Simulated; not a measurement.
YPt3 (Cu3Au type, Pm-3m), the unnamed program at the PBEsol level (PAW), all energies at zero smearing, with the estimated change up to a 700 eV cutoff added, with one set of potentials and settings (totals compare only within such a set). Cell of 4 atoms (3 Pt, 1 Y): -40950.504 eV.

```json
[
 {"element": "Pt", "reference phase": "Fm-3m, 1 atoms in the cell", "E (eV/atom)": "-12383.8180"},
 {"element": "Y", "reference phase": "P6_3/mmc, 2 atoms in the cell", "E (eV/atom)": "-3795.0735"}
]
```

Formation energy per atom, worked out: (-40950.504 − 3×(-12383.8180) − 1×(-3795.0735))/4 = -0.994 eV/atom (-96 kJ per mol of atoms), at 0 K, without zero-point energy or fitted corrections.

Measured, for comparison: ΔH_f (eV/atom) -0.90 [room temperature; 298 K; as given in Amanda Wang, Ryan Kingsbury, Matthew McDermott et al., Scientific Reports (2021), doi:10.1038/s41598-021-94550-5] against -0.99. The calculation is for a static lattice.

The workflow started from an entry of the Crystallography Open Database (COD). Its standing as an ambient phase is unchecked. Symmetry was held in the PBEsol relaxation; of distortions, only those at the zone centre were tested. The run is not spin-polarised. The references are the lowest solids computed at this level, not always the standard phases. Spin–orbit coupling is left out wherever it is not named.

Potentials: the later of the program's two PAW sets.
